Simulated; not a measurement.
# BH₆NSi: one molecule under many settings, part 2 of 2

Gaussian basis; the settings change from run to run. The steps go on from the part before.

## Step 7: BLYP/pcseg-2

This run has finite nuclei.

in.yaml

```yaml
crystal:
  periodic: [false, false, false]
  atoms:
    - {symbol: B, position_ang: [-0.782651, 0.803200, -1.073310]}
    - {symbol: N, position_ang: [0.104439, 0.642294, -0.003963]}
    - {symbol: Si, position_ang: [0.541468, -0.858853, 0.771378]}
    - {symbol: H, position_ang: [-1.318575, -0.164283, -1.533241]}
    - {symbol: H, position_ang: [-0.990811, 1.899248, -1.509622]}
    - {symbol: H, position_ang: [0.536190, 1.482636, 0.356168]}
    - {symbol: H, position_ang: [2.006688, -1.088961, 0.666207]}
    - {symbol: H, position_ang: [-0.200496, -1.945119, 0.093341]}
    - {symbol: H, position_ang: [0.192148, -0.816362, 2.216042]}
basis:
  gaussian: {orbitals: pcseg-2, nuclear_model: gaussian}
hamiltonian: {xc: {name: BLYP}}
output: {forces: true}
```

Launch:

```console
dft run in.yaml --threads 4 --pin off --events-out ev --progress --plain --max-ram 10444MiB
```

Log (excerpt; [...] marks lines left out):

```text
Functional definition: BLYP
  name "BLYP"
  cite "Becke, Phys. Rev. A 38, 3098 (1988) doi:10.1103/PhysRevA.38.3098"
  cite "Lee, Yang & Parr, Phys. Rev. B 37, 785 (1988) doi:10.1103/PhysRevB.37.785"
[...]
900 factors; their error is unknown
[...]
mean field -10143.09676780 eV, -372.7519309786 hartree, gradient 4.8e-5 eV, S^2 0.000000; 0 other end points of the search recorded, 0 dependent functions left out
[...]
reference -10143.09718411 eV, -372.7519462777 hartree; 16, 16 occupied and 162, 162 virtual orbitals, 900 factors
Total energy: -10143.09718411 eV, -372.7519462777 hartree
Atom 0 at    -0.782651     0.803200    -1.073310 Å, force    -0.273056     0.101485    -0.339869 eV/Å
Atom 1 at     0.104439     0.642294    -0.003963 Å, force    -0.032283     0.042959    -0.044244 eV/Å
Atom 2 at     0.541468    -0.858853     0.771378 Å, force     0.135566    -0.382931     0.225652 eV/Å
Atom 3 at    -1.318575    -0.164283    -1.533241 Å, force    -0.007000     0.018356    -0.011161 eV/Å
Atom 4 at    -0.990811     1.899248    -1.509622 Å, force    -0.009257     0.000322    -0.010142 eV/Å
Atom 5 at     0.536190     1.482636     0.356168 Å, force     0.150108     0.287325     0.125351 eV/Å
Atom 6 at     2.006688    -1.088961     0.666207 Å, force     0.056061    -0.018083     0.002194 eV/Å
Atom 7 at    -0.200496    -1.945119     0.093341 Å, force    -0.011014    -0.040753    -0.005261 eV/Å
Atom 8 at     0.192148    -0.816362     2.216042 Å, force    -0.009126    -0.008680     0.057478 eV/Å
Dipole moment:     0.197675     0.059073     0.221866 e Å
```

It took 1 s on 4 threads of Arm Neoverse V2, shared host.

Largest force 0.465 eV/Å, dipole 1.46 D.

## Step 8: SPW92/STO-3G

Set apart from the defaults: coordinates scaled by 1.05.

in.yaml

```yaml
crystal:
  periodic: [false, false, false]
  atoms:
    - {symbol: B, position_ang: [-0.821784, 0.843360, -1.126975]}
    - {symbol: N, position_ang: [0.109661, 0.674408, -0.004161]}
    - {symbol: Si, position_ang: [0.568541, -0.901795, 0.809947]}
    - {symbol: H, position_ang: [-1.384504, -0.172498, -1.609903]}
    - {symbol: H, position_ang: [-1.040352, 1.994210, -1.585103]}
    - {symbol: H, position_ang: [0.563000, 1.556768, 0.373977]}
    - {symbol: H, position_ang: [2.107023, -1.143409, 0.699518]}
    - {symbol: H, position_ang: [-0.210521, -2.042375, 0.098008]}
    - {symbol: H, position_ang: [0.201756, -0.857180, 2.326844]}
basis:
  gaussian: {orbitals: STO-3G}
hamiltonian: {xc: {name: SPW92}}
output: {forces: true}
```

The command is unchanged.

Log (excerpt; [...] marks lines left out):

```text
Functional definition: SPW92
  name "SPW92"
  cite "Dirac, Proc. Camb. Phil. Soc. 26, 376 (1930) doi:10.1017/S0305004100016108"
  cite "Slater, Phys. Rev. 81, 385 (1951) doi:10.1103/PhysRev.81.385"
  cite "Perdew & Wang, Phys. Rev. B 45, 13244 (1992) doi:10.1103/PhysRevB.45.13244"
[...]
309 factors; integrals over basis functions are off by at most 3.7e-5 eV
[...]
mean field -9968.49008585 eV, -366.3352537696 hartree, gradient 4.7e-5 eV, S^2 0.000000; 0 other end points of the search recorded, 0 dependent functions left out
[...]
reference -9968.49010546 eV, -366.3352544903 hartree; 16, 16 occupied and 9, 9 virtual orbitals, 309 factors
Total energy: -9968.49010546 eV, -366.3352544903 hartree
Atom 0 at    -0.821784     0.843360    -1.126975 Å, force     0.889006    -0.319551     1.097125 eV/Å
Atom 1 at     0.109661     0.674408    -0.004161 Å, force    -1.680345    -0.308617    -1.917446 eV/Å
Atom 2 at     0.568541    -0.901795     0.809947 Å, force     0.146643    -0.681611     0.291328 eV/Å
Atom 3 at    -1.384504    -0.172498    -1.609903 Å, force     0.990947     1.685611     0.868656 eV/Å
Atom 4 at    -1.040352     1.994210    -1.585103 Å, force     0.434888    -1.915066     0.846763 eV/Å
Atom 5 at     0.563000     1.556768     0.373977 Å, force    -0.191562    -0.557637    -0.128338 eV/Å
Atom 6 at     2.107023    -1.143409     0.699518 Å, force    -2.109611     0.421143     0.091327 eV/Å
Atom 7 at    -0.210521    -2.042375     0.098008 Å, force     1.060476     1.641199     0.954052 eV/Å
Atom 8 at     0.201756    -0.857180     2.326844 Å, force     0.459559     0.034529    -2.103468 eV/Å
Dipole moment:     0.320405    -0.088477     0.391699 e Å
```

Run time: 0.2 s. Hardware: 4 threads of Arm Neoverse V2, shared host.

Largest force 2.568 eV/Å, dipole 2.47 D.

## Step 9: wPBEh/def2-TZVP

This run has charge +1, multiplicity 2, restricted open-shell orbitals.

in.yaml

```yaml
crystal:
  periodic: [false, false, false]
  atoms:
    - {symbol: B, position_ang: [-0.782651, 0.803200, -1.073310]}
    - {symbol: N, position_ang: [0.104439, 0.642294, -0.003963]}
    - {symbol: Si, position_ang: [0.541468, -0.858853, 0.771378]}
    - {symbol: H, position_ang: [-1.318575, -0.164283, -1.533241]}
    - {symbol: H, position_ang: [-0.990811, 1.899248, -1.509622]}
    - {symbol: H, position_ang: [0.536190, 1.482636, 0.356168]}
    - {symbol: H, position_ang: [2.006688, -1.088961, 0.666207]}
    - {symbol: H, position_ang: [-0.200496, -1.945119, 0.093341]}
    - {symbol: H, position_ang: [0.192148, -0.816362, 2.216042]}
basis:
  gaussian: {orbitals: def2-TZVP}
total_charge: 1
magnetization: {spin_polarized: false, initial_magnetization: 1}
hamiltonian: {xc: {name: wPBEh}}
```

Same command.

Log (excerpt; [...] marks lines left out):

```text
Functional definition: wPBEh
  name "wPBEh"
  cite "Heyd, Scuseria & Ernzerhof, J. Chem. Phys. 118, 8207 (2003) doi:10.1063/1.1564060"
  cite "Krukau, Vydrov, Izmaylov & Scuseria, J. Chem. Phys. 125, 224106 (2006) doi:10.1063/1.2404663"
  cite "Heyd & Scuseria, J. Chem. Phys. 120, 7274 (2004) doi:10.1063/1.1668634"
  cite "Ernzerhof & Perdew, J. Chem. Phys. 109, 3313 (1998) doi:10.1063/1.476928"
  cite "Perdew, Burke & Ernzerhof, Phys. Rev. Lett. 77, 3865 (1996) doi:10.1103/PhysRevLett.77.3865"
  parent pbe
[...]
856 factors; their error is unknown
73 factors; integrals over basis functions are off by at most 9.3e-7 eV
[...]
mean field -10127.65061997 eV, -372.1842955157 hartree, gradient 8.7e-6 eV, S^2 0.750000; 7 other end points of the search recorded, 0 dependent functions left out
reference -10127.65066639 eV, -372.1842972218 hartree; 16, 15 occupied and 119, 120 virtual orbitals, 856 factors
Total energy: -10127.65066639 eV, -372.1842972218 hartree
```

Run time: 4.8 s. Hardware: 4 threads of Arm Neoverse V2, shared host; peak memory 0.36 GiB.

## Step 10: B97/def2-TZVPP

Set apart from the defaults: multiplicity 3, atoms shaken by 0.08 Å, a point charge of -1.00 e beside it.

in.yaml

```yaml
crystal:
  periodic: [false, false, false]
  atoms:
    - {symbol: B, position_ang: [-0.783575, 0.671035, -0.947968]}
    - {symbol: N, position_ang: [0.063851, 0.517493, -0.136511]}
    - {symbol: Si, position_ang: [0.440956, -0.814549, 0.812110]}
    - {symbol: H, position_ang: [-1.391736, -0.250294, -1.594045]}
    - {symbol: H, position_ang: [-0.935887, 1.824458, -1.490656]}
    - {symbol: H, position_ang: [0.556933, 1.533725, 0.257333]}
    - {symbol: H, position_ang: [1.850132, -1.115003, 0.718874]}
    - {symbol: H, position_ang: [-0.178061, -1.853066, 0.185580]}
    - {symbol: H, position_ang: [0.175439, -0.855168, 2.376082]}
basis:
  gaussian: {orbitals: def2-TZVPP, point_charges: [{charge: -1.00, position_ang: [6.379, -0.861, 0.456]}]}
magnetization: {spin_polarized: true, initial_magnetization: 2}
hamiltonian: {xc: {name: B97}}
output: {forces: true}
```

Launched as before.

Log (excerpt; [...] marks lines left out):

```text
Functional definition: B97
  name "B97"
  cite "Becke, J. Chem. Phys. 107, 8554 (1997) doi:10.1063/1.475007"
[...]
      + integral(e_c_pw_opposite_spin*poly(b97_u_opposite, cos0, cos1, cos2))
969 factors; their error is unknown
[...]
mean field -10133.73691856 eV, -372.4079628636 hartree, gradient 3.0e-6 eV, S^2 2.004734; 6 other end points of the search recorded, 0 dependent functions left out
[...]
reference -10133.73695864 eV, -372.4079643364 hartree; 17, 15 occupied and 171, 173 virtual orbitals, 969 factors
Total energy: -10133.73695864 eV, -372.4079643364 hartree
Atom 0 at    -0.783575     0.671035    -0.947968 Å, force   -12.480751     2.243545   -10.587126 eV/Å
Atom 1 at     0.063851     0.517493    -0.136511 Å, force    13.429548     2.966678    12.228304 eV/Å
Atom 2 at     0.440956    -0.814549     0.812110 Å, force     1.661912    -0.121194     3.611081 eV/Å
Atom 3 at    -1.391736    -0.250294    -1.594045 Å, force     0.306591     0.914414    -0.726623 eV/Å
Atom 4 at    -0.935887     1.824458    -1.490656 Å, force    -0.643206    -0.553727    -0.586510 eV/Å
Atom 5 at     0.556933     1.533725     0.257333 Å, force    -1.250374    -3.730681    -1.557059 eV/Å
Atom 6 at     1.850132    -1.115003     0.718874 Å, force     0.836638     0.121783    -0.051320 eV/Å
Atom 7 at    -0.178061    -1.853066     0.185580 Å, force    -1.621944    -2.151816    -1.113252 eV/Å
Atom 8 at     0.175439    -0.855168     2.376082 Å, force    -0.203842     0.291509    -1.224713 eV/Å
Dipole moment:     0.529642     0.147069     0.102563 e Å
```

It took 15 s on 4 threads of Arm Neoverse V2, shared host; peak memory 0.66 GiB.

Largest force 18.403 eV/Å, dipole 2.69 D, ⟨S²⟩ 2.005.

## Step 11: All runs side by side

```tsv
level	charge	multiplicity	geometry	functions	energy (eV)	time
wB97/def2-TZVP	0	1	shaken	135	-10139.759	2.6 s
BHLYP/cc-pVTZ	0	1	shaken	178	-10140.069	0.85 s
wB97X/6-31G*	1	2	relaxed	61	-10130.776	3.5 s
r2SCAN50/x2c-TZVPPall	0	1	relaxed	188	-10139.065	1.4 s
SPW92/def2-SVP	0	1	relaxed	76	-10085.337	1 s
BLYP/pcseg-2	0	1	relaxed	178	-10143.097	1 s
SPW92/STO-3G	0	1	scaled	25	-9968.490	0.2 s
wPBEh/def2-TZVP	1	2	relaxed	135	-10127.651	4.8 s
B97/def2-TZVPP	0	3	shaken, point charge	188	-10133.737	15 s
```

## Step 12: What came out

This closing draws on all 2 parts.

| quantity | value |
| --- | --- |
| runs | 9 |
| quickest | SPW92/STO-3G, 0.2 s |
| slowest | B97/def2-TZVPP, 15 s |
| spread of total energies, same state and geometry | 57.8 eV |
| dipole, same state and geometry | 1.46 to 1.68 D |

**Reading.** B97/def2-TZVPP took 73 times as long as SPW92/STO-3G. The jobs differ in tasks and options as well as level. The totals spread over 58 eV; they can't be compared across methods or bases. At the PBE0-D4/def2-TZVP geometry and in the same state, runs without warnings or point charges leave forces up to 0.78 eV/Å (SPW92/def2-SVP), against 2.6 eV/Å where the atoms were moved.
